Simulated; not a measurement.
## Computed properties of Zr

Zr:
```xyz
2
Lattice="3.2466 0.0000 0.0000 -1.6233 2.8117 0.0000 0.0000 0.0000 5.1518" Properties=species:S:1:pos:R:3 pbc="T T T"
Zr     0.0000     1.8744     3.8639
Zr     1.6233     0.9372     1.2880
```

Space group P6_3/mmc (No. 194), hcp (Mg type); conventional cell a = b = 3.2466 Å, c = 5.1518 Å, α = β = 90.00°, γ = 120.00°.

Method: the unnamed program at the r²SCAN level (PAW). Geometry: relaxed at this level of theory. Other levels are named where they apply.

Cell and energy:

Volume per atom: 23.51 Å³
Density: 6.44 g/cm³

Electronic structure:

- Electronic character: metallic (no gap)
- Density of states at the Fermi level: 0.71 states/eV per atom (mean over ±0.08 eV)
- Gap with spin–orbit coupling: none (metallic)

Mechanics:

- Bulk modulus (Birch–Murnaghan fit) = 95.2 GPa
- Pressure derivative B′ = 3.1
- Elastic constants (relaxed ions, GPa) = C11 = 146, C12 = 71.0, C13 = 62.8, C33 = 169, C44 = 31.5
- Mechanical stability = stable (all eigenvalues of C positive)
- Hill bulk and shear moduli = 94.8 and 37.1 GPa
- Young's modulus = 98.6 GPa
- Poisson's ratio = 0.33
- Debye temperature from the elastic constants = 280 K

Phonons:

- Highest zone-centre frequency: 148 cm⁻¹
- Zone-centre stability: no imaginary mode at Γ

Measured values beside these (the calculation is for a static lattice, so differences also hold thermal and zero-point effects unless the basis says static lattice):

```tsv
quantity	measured	r²SCAN	basis and source
V (Å³/atom)	23.18	23.51	static lattice; 0 K; as given in K. Lejaeghere, V. Van Speybroeck, G. Van Oost et al., Critical reviews in solid state and materials sciences (2013), arXiv:1204.2733
B₀ (GPa)	95.9	95.2	static lattice; 0 K; zero-point energy and finite temperature contributions removed; sources disagree; as given in Vázquez-Parga, Fernández-Martínez, Viñes, J. Chem. Theory Comput. (2023), doi:10.1021/acs.jctc.3c00612
C11 (GPa)	155	146	0 K or low temperature; 4 K; as given in Emmanuel Clouet, Physical Review B (2012), arXiv:1210.1082
C12 (GPa)	67.2	71.0	0 K or low temperature; 4 K; as given in Emmanuel Clouet, Physical Review B (2012), arXiv:1210.1082
C13 (GPa)	64.6	62.8	0 K or low temperature; 4 K; as given in Emmanuel Clouet, Physical Review B (2012), arXiv:1210.1082
C33 (GPa)	172	169	0 K or low temperature; 4 K; as given in Emmanuel Clouet, Physical Review B (2012), arXiv:1210.1082
C44 (GPa)	36.3	31.5	0 K or low temperature; 4 K; as given in Emmanuel Clouet, Physical Review B (2012), arXiv:1210.1082
```

The r²SCAN relaxation kept the symmetry of its start. The run is not spin-polarised. As this level gives no gap, shear constants depend on the k-mesh and smearing (Fermi–Dirac, 0.1 eV here). As this level gives no gap, phonon frequencies hold no LO–TO term and depend on the k-mesh and smearing (Fermi–Dirac, 0.1 eV here). Axis ratios of metals converge slowly with the k-mesh, so a and c are less sure than the volume. Scalar-relativistic: spin–orbit coupling is off unless named, which matters more the heavier the elements.

Potentials: the later of the program's two PAW sets.
